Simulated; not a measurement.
# AlNH₃ (quartet): PBE, r2SCAN, PBE0, B3LYP, wB97M-V, B2PLYP over a scan of the distance Al1–H4 along a hydrogen transfer, cc-pVTZ, part 2 of 3

Gaussian basis; cc-pVTZ, all electrons in the functionals, frozen cores in the correlation of double hybrids and RPA.

## Step 13: PBE0, 1.685 Å

in.yaml

```yaml
crystal:
  periodic: [false, false, false]
  atoms:
    - {symbol: Al, position_ang: [-1.059169, 0.000000, 0.000000]}
    - {symbol: H, position_ang: [-1.852092, 1.373384, 0.000000]}
    - {symbol: H, position_ang: [-1.852092, -1.373384, 0.000000]}
    - {symbol: H, position_ang: [0.625831, 0.000000, 0.000000]}
    - {symbol: N, position_ang: [2.261831, 0.000000, 0.000000]}
basis:
  gaussian: {orbitals: cc-pVTZ}
magnetization: {spin_polarized: true, initial_magnetization: 3}
hamiltonian: {xc: {name: PBE0}}
output: {forces: true, orbitals: {seedname: orbitals}}
```

On the command line:

```console
$ dft run in.yaml --threads 2 --pin off --events-out ev --progress --plain --max-ram 24576MiB --backend cuda --devices 0, --max-vram 18GiB
```

Standard output, shortened:

```text
Functional definition: PBE0
  name "PBE0"
  cite "Adamo & Barone, J. Chem. Phys. 110, 6158 (1999) doi:10.1063/1.478522"
  cite "Perdew, Burke & Ernzerhof, Phys. Rev. Lett. 77, 3865 (1996) doi:10.1103/PhysRevLett.77.3865"
  parent pbe
[...]
643 factors; their error is unknown
[...]
mean field -8125.65920477 eV, -298.6124680056 hartree, gradient 1.4e-5 eV, S^2 3.759001; 0 other end points of the search recorded, 0 dependent functions left out
[...]
Atom 1 at    -1.852092     1.373384     0.000000 Å, force    -0.014008     0.062323    -0.000000 eV/Å
Atom 2 at    -1.852092    -1.373384     0.000000 Å, force    -0.014008    -0.062323    -0.000000 eV/Å
Atom 3 at     0.625831     0.000000     0.000000 Å, force    -0.705772    -0.000000     0.000000 eV/Å
Atom 4 at     2.261831     0.000000     0.000000 Å, force     0.440427    -0.000000    -0.000000 eV/Å
Dipole moment:    -0.156923     0.000000     0.000000 e Å
```

Run time: 6 s. Hardware: 1 × H100 (card shared with other runs) with 2 threads of AMD EPYC 7R13, shared host; peak host memory 0.79 GiB.

From the report: ⟨S²⟩ of the determinant 3.759 (pure quartet: 3.75).

From 1.586 Å: +0.042 eV.

## Step 14: PBE0, 1.884 Å

in.yaml

```yaml
crystal:
  periodic: [false, false, false]
  atoms:
    - {symbol: Al, position_ang: [-1.063726, 0.000000, 0.000000]}
    - {symbol: H, position_ang: [-1.856650, 1.373384, 0.000000]}
    - {symbol: H, position_ang: [-1.856650, -1.373384, 0.000000]}
    - {symbol: H, position_ang: [0.820274, 0.000000, 0.000000]}
    - {symbol: N, position_ang: [2.257274, 0.000000, 0.000000]}
basis:
  gaussian: {orbitals: cc-pVTZ}
magnetization: {spin_polarized: true, initial_magnetization: 3}
hamiltonian: {xc: {name: PBE0}}
output: {orbitals: {seedname: orbitals}}
```

The command is unchanged.

Standard output, shortened:

```text
Functional definition: PBE0
  name "PBE0"
  cite "Adamo & Barone, J. Chem. Phys. 110, 6158 (1999) doi:10.1063/1.478522"
  cite "Perdew, Burke & Ernzerhof, Phys. Rev. Lett. 77, 3865 (1996) doi:10.1103/PhysRevLett.77.3865"
  parent pbe
[...]
643 factors; their error is unknown
[...]
mean field -8125.54589992 eV, -298.6083041294 hartree, gradient 1.3e-5 eV, S^2 3.767236; 0 other end points of the search recorded, 0 dependent functions left out
reference -8125.54593043 eV, -298.6083052505 hartree; 13, 10 occupied and 93, 96 virtual orbitals, 643 factors
Total energy: -8125.54593043 eV, -298.6083052505 hartree
```

Run time: 2.7 s. Hardware: 1 × H100 (card shared with other runs) with 2 threads of AMD EPYC 7R13, shared host; peak host memory 0.79 GiB.

From the report: ⟨S²⟩ of the determinant 3.767 (pure quartet: 3.75).

From 1.586 Å: +0.155 eV.

## Step 15: PBE0, 2.082 Å

in.yaml

```yaml
crystal:
  periodic: [false, false, false]
  atoms:
    - {symbol: Al, position_ang: [-1.068260, 0.000000, 0.000000]}
    - {symbol: H, position_ang: [-1.861184, 1.373384, 0.000000]}
    - {symbol: H, position_ang: [-1.861184, -1.373384, 0.000000]}
    - {symbol: H, position_ang: [1.013740, 0.000000, 0.000000]}
    - {symbol: N, position_ang: [2.252740, 0.000000, 0.000000]}
basis:
  gaussian: {orbitals: cc-pVTZ}
magnetization: {spin_polarized: true, initial_magnetization: 3}
hamiltonian: {xc: {name: PBE0}}
output: {forces: true, orbitals: {seedname: orbitals}}
```

Same command.

Standard output, shortened:

```text
Functional definition: PBE0
  name "PBE0"
  cite "Adamo & Barone, J. Chem. Phys. 110, 6158 (1999) doi:10.1063/1.478522"
  cite "Perdew, Burke & Ernzerhof, Phys. Rev. Lett. 77, 3865 (1996) doi:10.1103/PhysRevLett.77.3865"
  parent pbe
[...]
643 factors; their error is unknown
[...]
mean field -8125.72770361 eV, -298.6149852917 hartree, gradient 5.0e-5 eV, S^2 3.763937; 0 other end points of the search recorded, 0 dependent functions left out
[...]
Atom 1 at    -1.861184     1.373384     0.000000 Å, force    -0.074270     0.143884     0.000000 eV/Å
Atom 2 at    -1.861184    -1.373384     0.000000 Å, force    -0.074270    -0.143884     0.000000 eV/Å
Atom 3 at     1.013740     0.000000     0.000000 Å, force     1.647976     0.000000     0.000000 eV/Å
Atom 4 at     2.252740     0.000000     0.000000 Å, force    -1.632246     0.000000    -0.000000 eV/Å
Dipole moment:    -0.264974     0.000000     0.000000 e Å
```

Wall time 8 s (1 × H100 (card shared with other runs) with 2 threads of AMD EPYC 7R13, shared host); peak host memory 0.79 GiB.

From the report: ⟨S²⟩ of the determinant 3.764 (pure quartet: 3.75).

From 1.586 Å: -0.026 eV.

## Step 16: PBE0, 2.281 Å

in.yaml

```yaml
crystal:
  periodic: [false, false, false]
  atoms:
    - {symbol: Al, position_ang: [-1.072818, 0.000000, 0.000000]}
    - {symbol: H, position_ang: [-1.865742, 1.373384, 0.000000]}
    - {symbol: H, position_ang: [-1.865742, -1.373384, 0.000000]}
    - {symbol: H, position_ang: [1.208182, 0.000000, 0.000000]}
    - {symbol: N, position_ang: [2.248182, 0.000000, 0.000000]}
basis:
  gaussian: {orbitals: cc-pVTZ}
magnetization: {spin_polarized: true, initial_magnetization: 3}
hamiltonian: {xc: {name: PBE0}}
output: {forces: true, orbitals: {seedname: orbitals}}
```

The command is unchanged.

Standard output, shortened:

```text
Functional definition: PBE0
  name "PBE0"
  cite "Adamo & Barone, J. Chem. Phys. 110, 6158 (1999) doi:10.1063/1.478522"
  cite "Perdew, Burke & Ernzerhof, Phys. Rev. Lett. 77, 3865 (1996) doi:10.1103/PhysRevLett.77.3865"
  parent pbe
[...]
643 factors; their error is unknown
[...]
mean field -8125.93746690 eV, -298.6226939505 hartree, gradient 9.0e-5 eV, S^2 3.758290; 0 other end points of the search recorded, 0 dependent functions left out
[...]
Atom 1 at    -1.865742     1.373384     0.000000 Å, force    -0.116993     0.174594    -0.000000 eV/Å
Atom 2 at    -1.865742    -1.373384     0.000000 Å, force    -0.116993    -0.174594    -0.000000 eV/Å
Atom 3 at     1.208182     0.000000     0.000000 Å, force    -0.674575     0.000000     0.000000 eV/Å
Atom 4 at     2.248182     0.000000     0.000000 Å, force     1.111132    -0.000000    -0.000000 eV/Å
Dipole moment:    -0.257613    -0.000000    -0.000000 e Å
```

Wall time 8.5 s (1 × H100 (card shared with other runs) with 2 threads of AMD EPYC 7R13, shared host); peak host memory 0.79 GiB.

From the report: ⟨S²⟩ of the determinant 3.758 (pure quartet: 3.75).

From 1.586 Å: -0.236 eV.

## Step 17: B3LYP, 1.586 Å

in.yaml

```yaml
crystal:
  periodic: [false, false, false]
  atoms:
    - {symbol: Al, position_ang: [-1.056898, 0.000000, 0.000000]}
    - {symbol: H, position_ang: [-1.849822, 1.373384, 0.000000]}
    - {symbol: H, position_ang: [-1.849822, -1.373384, 0.000000]}
    - {symbol: H, position_ang: [0.528950, 0.000000, 0.000000]}
    - {symbol: N, position_ang: [2.264102, 0.000000, 0.000000]}
basis:
  gaussian: {orbitals: cc-pVTZ}
magnetization: {spin_polarized: true, initial_magnetization: 3}
hamiltonian: {xc: {name: B3LYP}}
```

Launched as before.

Standard output, shortened:

```text
Functional definition: B3LYP
  name "B3LYP"
  cite "Stephens, Devlin, Chabalowski & Frisch, J. Phys. Chem. 98, 11623 (1994) doi:10.1021/j100096a001"
  cite "Becke, Phys. Rev. A 38, 3098 (1988) doi:10.1103/PhysRevA.38.3098"
  cite "Lee, Yang & Parr, Phys. Rev. B 37, 785 (1988) doi:10.1103/PhysRevB.37.785"
  cite "Vosko, Wilk & Nusair, Can. J. Phys. 58, 1200 (1980) doi:10.1139/p80-159"
[...]
640 factors; their error is unknown
[...]
mean field -8131.48911994 eV, -298.8267134365 hartree, gradient 2.1e-5 eV, S^2 3.755793; 0 other end points of the search recorded, 0 dependent functions left out
reference -8131.48935574 eV, -298.8267221021 hartree; 13, 10 occupied and 93, 96 virtual orbitals, 640 factors
Total energy: -8131.48935574 eV, -298.8267221021 hartree
```

Run time: 9 s. Hardware: 1 × H100 (card shared with other runs) with 2 threads of AMD EPYC 7R13, shared host; peak host memory 0.78 GiB.

From the report: ⟨S²⟩ of the determinant 3.756 (pure quartet: 3.75).

## Step 18: B3LYP, 1.685 Å

in.yaml

```yaml
crystal:
  periodic: [false, false, false]
  atoms:
    - {symbol: Al, position_ang: [-1.059169, 0.000000, 0.000000]}
    - {symbol: H, position_ang: [-1.852092, 1.373384, 0.000000]}
    - {symbol: H, position_ang: [-1.852092, -1.373384, 0.000000]}
    - {symbol: H, position_ang: [0.625831, 0.000000, 0.000000]}
    - {symbol: N, position_ang: [2.261831, 0.000000, 0.000000]}
basis:
  gaussian: {orbitals: cc-pVTZ}
magnetization: {spin_polarized: true, initial_magnetization: 3}
hamiltonian: {xc: {name: B3LYP}}
```

The command is unchanged.

Standard output, shortened:

```text
Functional definition: B3LYP
  name "B3LYP"
  cite "Stephens, Devlin, Chabalowski & Frisch, J. Phys. Chem. 98, 11623 (1994) doi:10.1021/j100096a001"
  cite "Becke, Phys. Rev. A 38, 3098 (1988) doi:10.1103/PhysRevA.38.3098"
  cite "Lee, Yang & Parr, Phys. Rev. B 37, 785 (1988) doi:10.1103/PhysRevB.37.785"
  cite "Vosko, Wilk & Nusair, Can. J. Phys. 58, 1200 (1980) doi:10.1139/p80-159"
[...]
640 factors; their error is unknown
[...]
mean field -8131.43911752 eV, -298.8248758815 hartree, gradient 4.2e-5 eV, S^2 3.758052; 0 other end points of the search recorded, 0 dependent functions left out
reference -8131.43935221 eV, -298.8248845063 hartree; 13, 10 occupied and 93, 96 virtual orbitals, 640 factors
Total energy: -8131.43935221 eV, -298.8248845063 hartree
```

Run time: 8.5 s. Hardware: 1 × H100 (card shared with other runs) with 2 threads of AMD EPYC 7R13, shared host; peak host memory 0.78 GiB.

From the report: ⟨S²⟩ of the determinant 3.758 (pure quartet: 3.75).

From 1.586 Å: +0.050 eV.

## Step 19: B3LYP, 1.884 Å

in.yaml

```yaml
crystal:
  periodic: [false, false, false]
  atoms:
    - {symbol: Al, position_ang: [-1.063726, 0.000000, 0.000000]}
    - {symbol: H, position_ang: [-1.856650, 1.373384, 0.000000]}
    - {symbol: H, position_ang: [-1.856650, -1.373384, 0.000000]}
    - {symbol: H, position_ang: [0.820274, 0.000000, 0.000000]}
    - {symbol: N, position_ang: [2.257274, 0.000000, 0.000000]}
basis:
  gaussian: {orbitals: cc-pVTZ}
magnetization: {spin_polarized: true, initial_magnetization: 3}
hamiltonian: {xc: {name: B3LYP}}
```

The command is unchanged.

Standard output, shortened:

```text
Functional definition: B3LYP
  name "B3LYP"
  cite "Stephens, Devlin, Chabalowski & Frisch, J. Phys. Chem. 98, 11623 (1994) doi:10.1021/j100096a001"
  cite "Becke, Phys. Rev. A 38, 3098 (1988) doi:10.1103/PhysRevA.38.3098"
  cite "Lee, Yang & Parr, Phys. Rev. B 37, 785 (1988) doi:10.1103/PhysRevB.37.785"
  cite "Vosko, Wilk & Nusair, Can. J. Phys. 58, 1200 (1980) doi:10.1139/p80-159"
[...]
640 factors; their error is unknown
[...]
mean field -8131.30754309 eV, -298.8200406104 hartree, gradient 1.4e-5 eV, S^2 3.764444; 0 other end points of the search recorded, 0 dependent functions left out
reference -8131.30777733 eV, -298.8200492184 hartree; 13, 10 occupied and 93, 96 virtual orbitals, 640 factors
Total energy: -8131.30777733 eV, -298.8200492184 hartree
```

Run time: 3.2 s. Hardware: 1 × H100 (card shared with other runs) with 2 threads of AMD EPYC 7R13, shared host; peak host memory 0.78 GiB.

From the report: ⟨S²⟩ of the determinant 3.764 (pure quartet: 3.75).

From 1.586 Å: +0.182 eV.

## Step 20: B3LYP, 2.082 Å

in.yaml

```yaml
crystal:
  periodic: [false, false, false]
  atoms:
    - {symbol: Al, position_ang: [-1.068260, 0.000000, 0.000000]}
    - {symbol: H, position_ang: [-1.861184, 1.373384, 0.000000]}
    - {symbol: H, position_ang: [-1.861184, -1.373384, 0.000000]}
    - {symbol: H, position_ang: [1.013740, 0.000000, 0.000000]}
    - {symbol: N, position_ang: [2.252740, 0.000000, 0.000000]}
basis:
  gaussian: {orbitals: cc-pVTZ}
magnetization: {spin_polarized: true, initial_magnetization: 3}
hamiltonian: {xc: {name: B3LYP}}
```

Launched as before.

Standard output, shortened:

```text
Functional definition: B3LYP
  name "B3LYP"
  cite "Stephens, Devlin, Chabalowski & Frisch, J. Phys. Chem. 98, 11623 (1994) doi:10.1021/j100096a001"
  cite "Becke, Phys. Rev. A 38, 3098 (1988) doi:10.1103/PhysRevA.38.3098"
  cite "Lee, Yang & Parr, Phys. Rev. B 37, 785 (1988) doi:10.1103/PhysRevB.37.785"
  cite "Vosko, Wilk & Nusair, Can. J. Phys. 58, 1200 (1980) doi:10.1139/p80-159"
[...]
640 factors; their error is unknown
[...]
mean field -8131.46082232 eV, -298.8256735181 hartree, gradient 4.5e-5 eV, S^2 3.762252; 0 other end points of the search recorded, 0 dependent functions left out
reference -8131.46105884 eV, -298.8256822100 hartree; 13, 10 occupied and 93, 96 virtual orbitals, 640 factors
Total energy: -8131.46105884 eV, -298.8256822100 hartree
```

Run time: 7 s. Hardware: 1 × H100 (card shared with other runs) with 2 threads of AMD EPYC 7R13, shared host; peak host memory 0.78 GiB.

From the report: ⟨S²⟩ of the determinant 3.762 (pure quartet: 3.75).

From 1.586 Å: +0.028 eV.

## Step 21: B3LYP, 2.281 Å

in.yaml

```yaml
crystal:
  periodic: [false, false, false]
  atoms:
    - {symbol: Al, position_ang: [-1.072818, 0.000000, 0.000000]}
    - {symbol: H, position_ang: [-1.865742, 1.373384, 0.000000]}
    - {symbol: H, position_ang: [-1.865742, -1.373384, 0.000000]}
    - {symbol: H, position_ang: [1.208182, 0.000000, 0.000000]}
    - {symbol: N, position_ang: [2.248182, 0.000000, 0.000000]}
basis:
  gaussian: {orbitals: cc-pVTZ}
magnetization: {spin_polarized: true, initial_magnetization: 3}
hamiltonian: {xc: {name: B3LYP}}
```

Launched as before.

Standard output, shortened:

```text
Functional definition: B3LYP
  name "B3LYP"
  cite "Stephens, Devlin, Chabalowski & Frisch, J. Phys. Chem. 98, 11623 (1994) doi:10.1021/j100096a001"
  cite "Becke, Phys. Rev. A 38, 3098 (1988) doi:10.1103/PhysRevA.38.3098"
  cite "Lee, Yang & Parr, Phys. Rev. B 37, 785 (1988) doi:10.1103/PhysRevB.37.785"
  cite "Vosko, Wilk & Nusair, Can. J. Phys. 58, 1200 (1980) doi:10.1139/p80-159"
[...]
640 factors; their error is unknown
[...]
mean field -8131.64787253 eV, -298.8325474867 hartree, gradient 3.5e-5 eV, S^2 3.757604; 0 other end points of the search recorded, 0 dependent functions left out
reference -8131.64811139 eV, -298.8325562644 hartree; 13, 10 occupied and 93, 96 virtual orbitals, 640 factors
Total energy: -8131.64811139 eV, -298.8325562644 hartree
```

It took 5.5 s on 1 × H100 (card shared with other runs) with 2 threads of AMD EPYC 7R13, shared host; peak host memory 0.78 GiB.

From the report: ⟨S²⟩ of the determinant 3.758 (pure quartet: 3.75).

From 1.586 Å: -0.159 eV.

## Step 22: wB97M-V, 1.586 Å

in.yaml

```yaml
crystal:
  periodic: [false, false, false]
  atoms:
    - {symbol: Al, position_ang: [-1.056898, 0.000000, 0.000000]}
    - {symbol: H, position_ang: [-1.849822, 1.373384, 0.000000]}
    - {symbol: H, position_ang: [-1.849822, -1.373384, 0.000000]}
    - {symbol: H, position_ang: [0.528950, 0.000000, 0.000000]}
    - {symbol: N, position_ang: [2.264102, 0.000000, 0.000000]}
basis:
  gaussian: {orbitals: cc-pVTZ}
magnetization: {spin_polarized: true, initial_magnetization: 3}
hamiltonian: {xc: {name: wB97M-V}}
output: {forces: true, orbitals: {seedname: orbitals}}
```

Same command.

Standard output:

```text
Functional definition: wB97M-V
  name "wB97M-V"
  cite "Mardirossian & Head-Gordon, J. Chem. Phys. 144, 214110 (2016) doi:10.1063/1.4952647"
  cite "Becke, J. Chem. Phys. 107, 8554 (1997) doi:10.1063/1.475007"
  cite "Vydrov & Van Voorhis, J. Chem. Phys. 133, 244103 (2010) doi:10.1063/1.3521275"
  # Of w^i u^j: cxij and so on, Table III.
  parameter omega = 0.3/bohr
  parameter cx = 0.15
  parameter cx01 = 1.007
  parameter cx10 = 0.259
  parameter css00 = 0.443
  parameter css04 = -1.437
  parameter css10 = -4.535
  parameter css20 = -3.390
  parameter css43 = 4.278
  parameter cos00 = 1.000
  parameter cos10 = 1.358
  parameter cos20 = 2.924
  parameter cos21 = -8.812
  parameter cos60 = -1.390
  parameter cos61 = 9.142
  parameter b = 6.0
  parameter c = 0.01
  gx(w, u) = 1 - cx + cx01*u + cx10*w
  gss(w, u) = css00 + css04*u^4 + css10*w + css20*w^2 + css43*w^4*u^3
  gos(w, u) = cos00 + cos10*w + (cos20 + cos21*u)*w^2 + (cos60 + cos61*u)*w^6
  exchange = spin_sum(e_x_unif_sr(omega)*gx(b97_w, b97_u_x)) + cx*exact_x_sr(omega) + exact_x_lr(omega)
  correlation = spin_sum(e_c_pw_mod_same_spin*gss(b97_w, b97_u_same))
      + integral(e_c_pw_mod_opposite_spin*gos(b97_w_opposite, b97_u_opposite)) + vv10(b, c)
628 factors; their error is unknown
153 factors; integrals over basis functions are off by at most 1.0e-4 eV
mean field evaluation 1: about -8128.7235 eV, gradient 9.0e0 eV
mean field evaluation 2: about -8129.2944 eV, gradient 4.3e0 eV
mean field evaluation 4: about -8129.4291 eV, gradient 3.8e-1 eV
mean field evaluation 8: about -8129.4411 eV, gradient 1.0e-1 eV
mean field evaluation 16: about -8129.4412 eV, gradient 6.4e-5 eV
mean field -8129.44117250 eV, -298.7514527563 hartree, gradient 6.4e-5 eV, S^2 3.755229; 0 other end points of the search recorded, 0 dependent functions left out
the calculation of the forces begins
reference -8129.44122004 eV, -298.7514545032 hartree; 13, 10 occupied and 93, 96 virtual orbitals, 628 factors
Total energy: -8129.44122004 eV, -298.7514545032 hartree
Atom 0 at    -1.056898     0.000000     0.000000 Å, force    -0.444459     0.000000    -0.000000 eV/Å
Atom 1 at    -1.849822     1.373384     0.000000 Å, force     0.043517    -0.081227    -0.000000 eV/Å
Atom 2 at    -1.849822    -1.373384     0.000000 Å, force     0.043517     0.081227     0.000000 eV/Å
Atom 3 at     0.528950     0.000000     0.000000 Å, force    -0.515354     0.000000     0.000000 eV/Å
Atom 4 at     2.264102     0.000000     0.000000 Å, force     0.872778    -0.000000    -0.000000 eV/Å
Dipole moment:    -0.067767    -0.000000    -0.000000 e Å
```

Wall time 12 s (1 × H100 (card shared with other runs) with 2 threads of AMD EPYC 7R13, shared host); peak host memory 0.85 GiB.

From the report: ⟨S²⟩ of the determinant 3.755 (pure quartet: 3.75).

## Step 23: wB97M-V, 1.685 Å

in.yaml

```yaml
crystal:
  periodic: [false, false, false]
  atoms:
    - {symbol: Al, position_ang: [-1.059169, 0.000000, 0.000000]}
    - {symbol: H, position_ang: [-1.852092, 1.373384, 0.000000]}
    - {symbol: H, position_ang: [-1.852092, -1.373384, 0.000000]}
    - {symbol: H, position_ang: [0.625831, 0.000000, 0.000000]}
    - {symbol: N, position_ang: [2.261831, 0.000000, 0.000000]}
basis:
  gaussian: {orbitals: cc-pVTZ}
magnetization: {spin_polarized: true, initial_magnetization: 3}
hamiltonian: {xc: {name: wB97M-V}}
output: {forces: true, orbitals: {seedname: orbitals}}
```

The command is unchanged.

Standard output:

```text
Functional definition: wB97M-V
  name "wB97M-V"
  cite "Mardirossian & Head-Gordon, J. Chem. Phys. 144, 214110 (2016) doi:10.1063/1.4952647"
  cite "Becke, J. Chem. Phys. 107, 8554 (1997) doi:10.1063/1.475007"
  cite "Vydrov & Van Voorhis, J. Chem. Phys. 133, 244103 (2010) doi:10.1063/1.3521275"
  # Of w^i u^j: cxij and so on, Table III.
  parameter omega = 0.3/bohr
  parameter cx = 0.15
  parameter cx01 = 1.007
  parameter cx10 = 0.259
  parameter css00 = 0.443
  parameter css04 = -1.437
  parameter css10 = -4.535
  parameter css20 = -3.390
  parameter css43 = 4.278
  parameter cos00 = 1.000
  parameter cos10 = 1.358
  parameter cos20 = 2.924
  parameter cos21 = -8.812
  parameter cos60 = -1.390
  parameter cos61 = 9.142
  parameter b = 6.0
  parameter c = 0.01
  gx(w, u) = 1 - cx + cx01*u + cx10*w
  gss(w, u) = css00 + css04*u^4 + css10*w + css20*w^2 + css43*w^4*u^3
  gos(w, u) = cos00 + cos10*w + (cos20 + cos21*u)*w^2 + (cos60 + cos61*u)*w^6
  exchange = spin_sum(e_x_unif_sr(omega)*gx(b97_w, b97_u_x)) + cx*exact_x_sr(omega) + exact_x_lr(omega)
  correlation = spin_sum(e_c_pw_mod_same_spin*gss(b97_w, b97_u_same))
      + integral(e_c_pw_mod_opposite_spin*gos(b97_w_opposite, b97_u_opposite)) + vv10(b, c)
628 factors; their error is unknown
153 factors; integrals over basis functions are off by at most 1.0e-4 eV
mean field evaluation 1: about -8128.5753 eV, gradient 9.5e0 eV
mean field evaluation 2: about -8129.1552 eV, gradient 5.2e0 eV
mean field evaluation 4: about -8129.3325 eV, gradient 4.5e-1 eV
mean field evaluation 8: about -8129.3459 eV, gradient 1.2e-1 eV
mean field evaluation 16: about -8129.3460 eV, gradient 3.5e-5 eV
mean field -8129.34598173 eV, -298.7479545598 hartree, gradient 3.5e-5 eV, S^2 3.757706; 0 other end points of the search recorded, 0 dependent functions left out
the calculation of the forces begins
reference -8129.34602931 eV, -298.7479563087 hartree; 13, 10 occupied and 93, 96 virtual orbitals, 628 factors
Total energy: -8129.34602931 eV, -298.7479563087 hartree
Atom 0 at    -1.059169     0.000000     0.000000 Å, force     0.392988    -0.000000     0.000000 eV/Å
Atom 1 at    -1.852092     1.373384     0.000000 Å, force     0.059453    -0.079391    -0.000000 eV/Å
Atom 2 at    -1.852092    -1.373384     0.000000 Å, force     0.059453     0.079391    -0.000000 eV/Å
Atom 3 at     0.625831     0.000000     0.000000 Å, force    -1.282358    -0.000000     0.000000 eV/Å
Atom 4 at     2.261831     0.000000     0.000000 Å, force     0.770464    -0.000000    -0.000000 eV/Å
Dipole moment:    -0.118560     0.000000     0.000000 e Å
```

Run time: 7 s. Hardware: 1 × H100 (card shared with other runs) with 2 threads of AMD EPYC 7R13, shared host; peak host memory 0.85 GiB.

From the report: ⟨S²⟩ of the determinant 3.758 (pure quartet: 3.75).

From 1.586 Å: +0.095 eV.

(Part 2 of 3 ends here.)
